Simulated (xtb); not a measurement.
xtb input (GFN2-xTB):

```bash
xtb mol.xyz --gfn 2 --sp --chrg 1 --uhf 1
```
mol.xyz:
```
5

C     -0.00000000     0.00000000    -0.00000000
H      0.62054657     0.62688914     0.63896175
H     -0.64285838    -0.62489528     0.61852983
H      0.63693263    -0.63278043    -0.61664082
H     -0.61462083     0.63078657    -0.64085076
```

Output:

```
-----------------------------------------------------------
     |                   =====================                   |
     |                           x T B                           |
     |                   =====================                   |
     |                         S. Grimme                         |
     |          Mulliken Center for Theoretical Chemistry        |
     |                    University of Bonn                     |
      -----------------------------------------------------------

   xtb is free software: you can redistribute it and/or modify it under
   the terms of the GNU Lesser General Public License as published by
   the Free Software Foundation, either version 3 of the License, or
   (at your option) any later version.

   xtb is distributed in the hope that it will be useful,
   but WITHOUT ANY WARRANTY; without even the implied warranty of
   MERCHANTABILITY or FITNESS FOR A PARTICULAR PURPOSE.  See the
   GNU Lesser General Public License for more details.

   Cite this work as:
   * C. Bannwarth, E. Caldeweyher, S. Ehlert, A. Hansen, P. Pracht,
     J. Seibert, S. Spicher, S. Grimme, WIREs Comput. Mol. Sci., 2020, 11,
     e01493. DOI: 10.1002/wcms.1493

   for GFN2-xTB:
   * C. Bannwarth, S. Ehlert and S. Grimme., J. Chem. Theory Comput., 2019,
     15, 1652-1671. DOI: 10.1021/acs.jctc.8b01176
   for GFN1-xTB:
   * S. Grimme, C. Bannwarth, P. Shushkov, J. Chem. Theory Comput., 2017,
     13, 1989-2009. DOI: 10.1021/acs.jctc.7b00118
   for GFN0-xTB:
   * P. Pracht, E. Caldeweyher, S. Ehlert, S. Grimme, ChemRxiv, 2019, preprint.
     DOI: 10.26434/chemrxiv.8326202.v1
   for GFN-FF:
   * S. Spicher and S. Grimme, Angew. Chem. Int. Ed., 2020, 59, 15665-15673.
     DOI: 10.1002/anie.202004239

   for ALPB and GBSA implicit solvation:
   * S. Ehlert, M. Stahn, S. Spicher, S. Grimme, J. Chem. Theory Comput.,
     2021, 17, 4250-4261. DOI: 10.1021/acs.jctc.1c00471

   for ddCOSMO and CPCM-X implicit solvation:
   * M. Stahn, S. Ehlert, S. Grimme, J. Phys. Chem. A,
     2023, XX, XXXX-XXXX. DOI: 10.1021/acs.jpca.3c04382

   for DFT-D4:
   * E. Caldeweyher, C. Bannwarth and S. Grimme, J. Chem. Phys., 2017,
     147, 034112. DOI: 10.1063/1.4993215
   * E. Caldeweyher, S. Ehlert, A. Hansen, H. Neugebauer, S. Spicher,
     C. Bannwarth and S. Grimme, J. Chem. Phys., 2019, 150, 154122.
     DOI: 10.1063/1.5090222
   * E. Caldeweyher, J.-M. Mewes, S. Ehlert and S. Grimme, Phys. Chem. Chem. Phys.
     2020, 22, 8499-8512. DOI: 10.1039/D0CP00502A

   for sTDA-xTB:
   * S. Grimme and C. Bannwarth, J. Chem. Phys., 2016, 145, 054103.
     DOI: 10.1063/1.4959605

   in the mass-spec context:
   * V. Asgeirsson, C. Bauer and S. Grimme, Chem. Sci., 2017, 8, 4879.
     DOI: 10.1039/c7sc00601b
   * J. Koopman and S. Grimme, ACS Omega 2019, 4, 12, 15120-15133.
     DOI: 10.1021/acsomega.9b02011

   for metadynamics refer to:
   * S. Grimme, J. Chem. Theory Comput., 2019, 155, 2847-2862
     DOI: 10.1021/acs.jctc.9b00143

   for SPH calculations refer to:
   * S. Spicher and S. Grimme, J. Chem. Theory Comput., 2021, 17, 1701-1714
     DOI: 10.1021/acs.jctc.0c01306

   for ONIOM refer to:
   * C. Plett, A. Katbashev, S. Ehlert, S. Grimme, M. Bursch,
     Phys. Chem. Chem. Phys., 2023, 25, 17860-17868. DOI: 10.1039/D3CP02178E

   for DIPRO refer to:
   * J. Kohn, N. Gildemeister, S. Grimme, D. Fazzi, A. Hansen,
     J. Chem. Phys., 2023, just accepted.

   for PTB refer to:
   * S. Grimme, M. Mueller, A. Hansen, J. Chem. Phys., 2023, 158, 124111.
     DOI: 10.1063/5.0137838

   with help from (in alphabetical order)
   P. Atkinson, C. Bannwarth, F. Bohle, G. Brandenburg, E. Caldeweyher
   M. Checinski, S. Dohm, S. Ehlert, S. Ehrlich, I. Gerasimov, C. Hölzer
   A. Katbashev, J. Kohn, J. Koopman, C. Lavigne, S. Lehtola, F. März, M. Müller,
   F. Musil, H. Neugebauer, J. Pisarek, C. Plett, P. Pracht, F. Pultar,
   J. Seibert, P. Shushkov, S. Spicher, M. Stahn, M. Steiner, T. Strunk,
   J. Stückrath, T. Rose, and J. Unsleber

   ID    Z sym.   atoms
    1    6 C      1
    2    1 H      2-5

           -------------------------------------------------
          |                Calculation Setup                |
           -------------------------------------------------

           -------------------------------------------------
          |                 G F N 2 - x T B                 |
           -------------------------------------------------

        Reference                      10.1021/acs.jctc.8b01176
      * Hamiltonian:
        H0-scaling (s, p, d)           1.850000    2.230000    2.230000
        zeta-weighting                 0.500000
      * Dispersion:
        s8                             2.700000
        a1                             0.520000
        a2                             5.000000
        s9                             5.000000
      * Repulsion:
        kExp                           1.500000    1.000000
        rExp                           1.000000
      * Coulomb:
        alpha                          2.000000
        third order                    shell-resolved
        anisotropic                    true
        a3                             3.000000
        a5                             4.000000
        cn-shift                       1.200000
        cn-exp                         4.000000
        max-rad                        5.000000

          ...................................................
          :                      SETUP                      :
          :.................................................:
          :  # basis functions                   8          :
          :  # atomic orbitals                   8          :
          :  # shells                            6          :
          :  # electrons                         7          :
          :  max. iterations                   250          :
          :  Hamiltonian                  GFN2-xTB          :
          :  restarted?                      false          :
          :  GBSA solvation                  false          :
          :  PC potential                    false          :
          :  electronic temp.          300.0000000     K    :
          :  accuracy                    1.0000000          :
          :  -> integral cutoff          0.2500000E+02      :
          :  -> integral neglect         0.1000000E-07      :
          :  -> SCF convergence          0.1000000E-05 Eh   :
          :  -> wf. convergence          0.1000000E-03 e    :
          :  Broyden damping             0.4000000          :
          :  net charge                          1          :
          :  unpaired electrons                  1          :
          ...................................................

 iter      E             dE          RMSdq      gap      omega  full diag
   1     -3.6212020 -0.362120E+01  0.149E+00   18.25       0.0  T
   2     -3.6216665 -0.464504E-03  0.875E-01   18.05       1.0  T
   3     -3.6218872 -0.220702E-03  0.195E-01   17.80       1.0  T
   4     -3.6218916 -0.447187E-05  0.750E-02   17.78       1.0  T
   5     -3.6218918 -0.202895E-06  0.128E-03   17.77      35.1  T
   6     -3.6218918 -0.108089E-09  0.525E-05   17.77     852.1  T
   7     -3.6218918 -0.180345E-11  0.789E-06   17.77    5665.8  T

   *** convergence criteria satisfied after 7 iterations ***

         #    Occupation            Energy/Eh            Energy/eV
      -------------------------------------------------------------
         1        2.0000           -0.9110943             -24.7921
         2        1.6667           -0.7854535             -21.3733
         3        1.6667           -0.7854535             -21.3733
         4        1.6667           -0.7854535             -21.3733 (HOMO)
         5                         -0.1323057              -3.6002 (LUMO)
         6                         -0.0775668              -2.1107
         7                         -0.0775668              -2.1107
         8                         -0.0775668              -2.1107
      -------------------------------------------------------------
                  HL-Gap            0.6531478 Eh           17.7731 eV
             Fermi-level           -0.6218373 Eh          -16.9211 eV

 SCC (total)                   0 d,  0 h,  0 min,  0.001 sec
 SCC setup                      ...        0 min,  0.000 sec (  4.862%)
 Dispersion                     ...        0 min,  0.000 sec (  1.652%)
 classical contributions        ...        0 min,  0.000 sec (  0.950%)
 integral evaluation            ...        0 min,  0.000 sec (  7.632%)
 iterations                     ...        0 min,  0.001 sec ( 65.222%)
 molecular gradient             ...        0 min,  0.000 sec ( 14.450%)
 printout                       ...        0 min,  0.000 sec (  4.835%)

         :::::::::::::::::::::::::::::::::::::::::::::::::::::
         ::                     SUMMARY                     ::
         :::::::::::::::::::::::::::::::::::::::::::::::::::::
         :: total energy              -3.553436873143 Eh    ::
         :: gradient norm              0.026722660328 Eh/a0 ::
         :: HOMO-LUMO gap             17.773056414410 eV    ::
         ::.................................................::
         :: SCC energy                -3.621891828521 Eh    ::
         :: -> isotropic ES            0.136624728887 Eh    ::
         :: -> anisotropic ES         -0.017825079381 Eh    ::
         :: -> anisotropic XC          0.005116360239 Eh    ::
         :: -> dispersion             -0.000303178824 Eh    ::
         :: repulsion energy           0.068454955378 Eh    ::
         :: add. restraining           0.000000000000 Eh    ::
         :: total charge               1.000000000000 e     ::
         :::::::::::::::::::::::::::::::::::::::::::::::::::::

           -------------------------------------------------
          |                Property Printout                |
           -------------------------------------------------

    * Orbital Energies and Occupations

         #    Occupation            Energy/Eh            Energy/eV
      -------------------------------------------------------------
         1        2.0000           -0.9110943             -24.7921
         2        1.6667           -0.7854535             -21.3733
         3        1.6667           -0.7854535             -21.3733
         4        1.6667           -0.7854535             -21.3733 (HOMO)
         5                         -0.1323057              -3.6002 (LUMO)
         6                         -0.0775668              -2.1107
         7                         -0.0775668              -2.1107
         8                         -0.0775668              -2.1107
      -------------------------------------------------------------
                  HL-Gap            0.6531478 Eh           17.7731 eV
             Fermi-level           -0.6218373 Eh          -16.9211 eV

     #   Z          covCN         q      C6AA      α(0)
     1   6 C        3.698    -0.132    23.225     6.893
     2   1 H        0.925     0.283     0.761     1.364
     3   1 H        0.925     0.283     0.761     1.364
     4   1 H        0.925     0.283     0.761     1.364
     5   1 H        0.925     0.283     0.761     1.364

 Mol. C6AA /au·bohr⁶  :         68.815387
 Mol. C8AA /au·bohr⁸  :       1443.722966
 Mol. α(0) /au        :         12.348088

Wiberg/Mayer (AO) data.
largest (>0.10) Wiberg bond orders for each atom

 ---------------------------------------------------------------------------
     #   Z sym  total        # sym  WBO       # sym  WBO       # sym  WBO
 ---------------------------------------------------------------------------
     1   6 C    3.061 --     2 H    0.765     4 H    0.765     5 H    0.765
                             3 H    0.765
     2   1 H    0.777 --     1 C    0.765
Note: The following floating-point exceptions are signalling: IEEE_DENORMAL
normal termination of xtb
     3   1 H    0.777 --     1 C    0.765
     4   1 H    0.777 --     1 C    0.765
     5   1 H    0.777 --     1 C    0.765
 ---------------------------------------------------------------------------

Topologies differ in total number of bonds
Writing topology from bond orders to xtbtopo.mol

molecular dipole:
                 x           y           z       tot (Debye)
 q only:       -0.000       0.000       0.000
   full:       -0.000      -0.000      -0.000       0.000
molecular quadrupole (traceless):
                xx          xy          yy          xz          yz          zz
 q only:        0.000       0.000       0.000       0.000      -0.000      -0.000
  q+dip:       -0.000       0.000      -0.000       0.000      -0.000       0.000
   full:       -0.000       0.000      -0.000       0.000      -0.000       0.000

           -------------------------------------------------
          | TOTAL ENERGY               -3.553436873143 Eh   |
          | GRADIENT NORM               0.026722660328 Eh/α |
          | HOMO-LUMO GAP              17.773056414410 eV   |
           -------------------------------------------------

------------------------------------------------------------------------
------------------------------------------------------------------------
 total:
 SCF:
```
